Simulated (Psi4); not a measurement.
**N2 (nitrogen): B3LYP/def2-TZVPPD**

What is the vertical ionisation energy of N2 (nitrogen) at B3LYP/def2-TZVPPD? 

The results are computed with Psi4 1.11.

**Measured values to compare with.**

From NIST CCCBDB, for the gas: vertical ionisation energy 15.58 eV.

The results are compared with them further down.

### 1 The molecule

N2: 2 atoms, total charge 0, spin state singlet. SMILES: `N#N`. The shape is that of a PBE0-D4/def2-TZVP optimisation.

Bond lengths: N1–N2 1.090 Å.

### 2 Energy and forces at B3LYP/def2-TZVPPD

File input.json:

```json
{
 "schema_name": "qcschema_input",
 "schema_version": 1,
 "molecule": {
  "schema_name": "qcschema_molecule",
  "schema_version": 2,
  "symbols": ["N", "N"],
  "geometry": [0.87966751, -0.28402584, 0.45315632, -0.87966751, 0.28402584, -0.45315632],
  "molecular_charge": 0,
  "molecular_multiplicity": 1,
  "fix_symmetry": "c1",
  "fix_com": true,
  "fix_orientation": true
 },
 "driver": "gradient",
 "model": {
  "method": "b3lyp",
  "basis": "def2-TZVPPD"
 },
 "keywords": {
  "puream": true,
  "e_convergence": 1e-09,
  "d_convergence": 1e-08,
  "scf_type": "pk",
  "dft_radial_points": 99,
  "dft_spherical_points": 590,
  "scf_properties": ["QUADRUPOLE", "WIBERG_LOWDIN_INDICES", "MULLIKEN_CHARGES"]
 }
}
```

The run is started by

```sh
$ psi4 --qcschema input.json -n 1 --memory 1600MB
```

stdout:

```text
[...]
  Running in c1 symmetry.
[...]
  Nuclear repulsion =   23.798341825492368
[...]
  Multiplicity = 1
[...]
  Nalpha       = 7
  Nbeta        = 7
[...]
    Number of basis functions: 74
[...]
   @RKS iter   1:  -109.51888038800583   -4.60808e-01   5.02825e-03 ADIIS/DIIS
[...]
   @RKS iter   7:  -109.57379725949799   -3.51008e-12   4.20995e-09 DIIS
[...]
    Orbital Energies [Eh]
    ---------------------
    Doubly Occupied:
       1A    -14.422944     2A    -14.421051     3A     -1.137024
       4A     -0.557613     5A     -0.476196     6A     -0.476196
       7A     -0.439703
[...]
  @RKS Final Energy:  -109.57379725949799
   => Energetics <=
    Nuclear Repulsion Energy =             23.7983418254923684
    One-Electron Energy =                -194.9045952555359236
    Two-Electron Energy =                  72.6220721931285738
    DFT Exchange-Correlation Energy =     -11.0896160225830158
    Empirical Dispersion Energy =           0.0000000000000000
    VV10 Nonlocal Energy =                  0.0000000000000000
    Total Energy =                       -109.5737972594979937
[...]
 Multipole Moments:
 ------------------------------------------------------------------------------------
     Multipole            Electronic (a.u.)      Nuclear  (a.u.)        Total (a.u.)
 ------------------------------------------------------------------------------------
 L = 1.  Multiply by 2.5417464519 to convert [e a0] to [Debye]
 Dipole X            :         -0.0000000            0.0000000           -0.0000000
 Dipole Y            :          0.0000000            0.0000000            0.0000000
 Dipole Z            :         -0.0000000            0.0000000           -0.0000000
 Magnitude           :                                                    0.0000000
 L = 2.  Multiply by 1.3450342976 to convert [e a0^2] to [Debye ang]
 Quadrupole XX       :        -19.3076206           10.8334090           -8.4742116
 Quadrupole XY       :          3.7627452           -3.4978762            0.2648689
[...]
  Mulliken Charges: (a.u.)
   Center  Symbol    Alpha    Beta     Spin     Total
       1     N     3.50000  3.50000  0.00000 -0.00000
       2     N     3.50000  3.50000  0.00000  0.00000
   Total alpha =  7.00000, Total beta =  7.00000, Total charge =  0.00000
  Wiberg Bond Indices using Orthogonal Lowdin Orbitals:
[...]
  -Total Gradient:
     Atom            X                  Y                   Z
    ------   -----------------  -----------------  -----------------
       1       -0.003233107059     0.001043901176    -0.001665518939
       2        0.003233107059    -0.001043901176     0.001665518939
[...]
```

The result, in JSON:

```text
{
 "driver": "gradient",
 "model": {
  "method": "b3lyp",
  "basis": "def2-TZVPPD"
 },
 "success": true,
 "return_result": [-0.003233107059250173, 0.0010439011762904404, -0.0016655189388426472, 0.003233107059304241, -0.0010439011761573802, 0.0016655189387319025],
 "properties": {
  "calcinfo_nbasis": 74,
  "calcinfo_nmo": 74,
  "calcinfo_nalpha": 7,
  "calcinfo_nbeta": 7,
  "calcinfo_natom": 2,
  "nuclear_repulsion_energy": 23.79834182549237,
  "return_energy": -109.573797259498,
  "return_gradient": [-0.003233107059250173, 0.0010439011762904404, -0.0016655189388426472, 0.003233107059304241, -0.0010439011761573802, 0.0016655189387319025],
  "scf_one_electron_energy": -194.90459525553592,
  "scf_two_electron_energy": 72.62207219312857,
  "scf_xc_energy": -11.089616022583016,
  "scf_dipole_moment": [-1.1374906572214627e-10, 3.6893002541837916e-11, -5.844305595026356e-11],
  "scf_total_energy": -109.573797259498,
  "scf_total_gradient": [-0.003233107059250173, 0.0010439011762904404, -0.0016655189388426472, 0.003233107059304241, -0.0010439011761573802, 0.0016655189387319025],
  "scf_iterations": 7
 }
}
```

Wall time 6.9 s (1 thread of Intel Xeon Platinum 8375C at 2.90GHz (Ice Lake), shared host); peak memory 0.49 GiB.

### 3 The doublet cation, same level

File run_ase.py:

```python
import numpy as np
from ase.calculators.psi4 import Psi4
from ase import Atoms

mol = Atoms(['N', 'N'], positions=[
    [0.465500, -0.150300, 0.239800],
    [-0.465500, 0.150300, -0.239800],
])
calc = Psi4(atoms=mol, method='b3lyp', basis='def2-TZVPPD', memory='1600MB', num_threads=1, charge=1, multiplicity=2, label='calc', reference='uks')
calc.psi4.set_options({'puream': True, 'e_convergence': 1e-09, 'd_convergence': 1e-08, 'scf_type': 'pk', 'dft_radial_points': 99, 'dft_spherical_points': 590, 'maxiter': 200})
mol.calc = calc

forces = mol.get_forces()
print(f'energy: {mol.get_potential_energy():.6f} eV')
print('forces / eV A^-1')
print(np.round(forces, 5))
```

The run is started by

```sh
$ python run_ase.py
```

calc.dat:

```text
[...]
  Running in c1 symmetry.
[...]
  Nuclear repulsion =   23.798341769446314
[...]
  Multiplicity = 2
[...]
  Nalpha       = 7
  Nbeta        = 6
[...]
    Number of basis functions: 74
[...]
   @UKS iter   1:  -108.98043839337240    7.76336e-02   2.24591e-03 ADIIS/DIIS
[...]
   @UKS iter   7:  -108.99152132912678   -4.52189e-11   9.81666e-09 DIIS
[...]
   @S^2 Observed:                7.537562520E-01
[...]
    Orbital Energies [Eh]
    ---------------------
    Alpha Occupied:
       1A    -14.912810     2A    -14.910877     3A     -1.581572
       4A     -1.012513     5A     -0.908207     6A     -0.892754
       7A     -0.892754
    Alpha Virtual:
       8A     -0.442202     9A     -0.442202    10A     -0.175983
      11A     -0.117262    12A     -0.027281    13A     -0.016613
      14A     -0.016613    15A     -0.003242    16A     -0.003242
      17A      0.048775    18A      0.048775    19A      0.092048
      20A      0.176839    21A      0.176839    22A      0.185889
      23A      0.185889    24A      0.208407    25A      0.230667
[...]
  @UKS Final Energy:  -108.99152132912678
   => Energetics <=
    Nuclear Repulsion Energy =             23.7983417694463135
    One-Electron Energy =                -188.6968348706312781
    Two-Electron Energy =                  66.6651309536000696
    DFT Exchange-Correlation Energy =     -10.7581591815419060
    Empirical Dispersion Energy =           0.0000000000000000
    VV10 Nonlocal Energy =                  0.0000000000000000
    Total Energy =                       -108.9915213291267833
[...]
 Multipole Moments:
 ------------------------------------------------------------------------------------
     Multipole            Electronic (a.u.)      Nuclear  (a.u.)        Total (a.u.)
 ------------------------------------------------------------------------------------
 L = 1.  Multiply by 2.5417464519 to convert [e a0] to [Debye]
 Dipole X            :          0.0000000            0.0000000            0.0000000
 Dipole Y            :         -0.0000000            0.0000000           -0.0000000
 Dipole Z            :          0.0000000            0.0000000            0.0000000
 Magnitude           :                                                    0.0000000
[...]
  -Total Gradient:
     Atom            X                  Y                   Z
    ------   -----------------  -----------------  -----------------
       1       -0.035969388449     0.011613746679    -0.018529450805
       2        0.035969388449    -0.011613746679     0.018529450805
[...]
```

Standard output:

```text
energy: -2965.810360 eV
forces / eV A^-1
[[ 1.84962 -0.5972   0.95282]
 [-1.84962  0.5972  -0.95282]]
```

Run time: 9.9 s. Hardware: 1 thread of Intel Xeon Platinum 8375C at 2.90GHz (Ice Lake), shared host; peak memory 0.51 GiB.

### 4 Summary of results

Level: B3LYP/def2-TZVPPD.

| quantity | value |
| --- | --- |
| singlet N2: total energy | -109.57380 Eh |
| singlet N2: dipole moment | 0.00 D |
| singlet N2: HOMO energy | -11.96 eV |
| singlet N2: LUMO energy | -0.85 eV |
| singlet N2: HOMO–LUMO gap | 11.12 eV |
| singlet N2: largest force on an atom | 0.195 eV/Å |
| doublet cation: total energy | -108.99152 Eh |
| doublet cation: HOMO energy (highest over α and β) | -23.94 eV |
| doublet cation: LUMO energy (lowest over α and β) | -19.80 eV |
| doublet cation: ⟨S²⟩ | 0.754 |
| doublet cation: largest force on an atom | 2.165 eV/Å |
| vertical ionisation energy (to the doublet cation) | 15.845 eV |

What this shows: Removing an electron at fixed nuclei costs 15.84 eV (1529 kJ/mol). The negative HOMO energy of the first species, 11.96 eV, lies 3.88 eV below that difference. The measured vertical value is 15.58 eV (NIST CCCBDB): this level is 0.26 eV (1.7 %) too high.
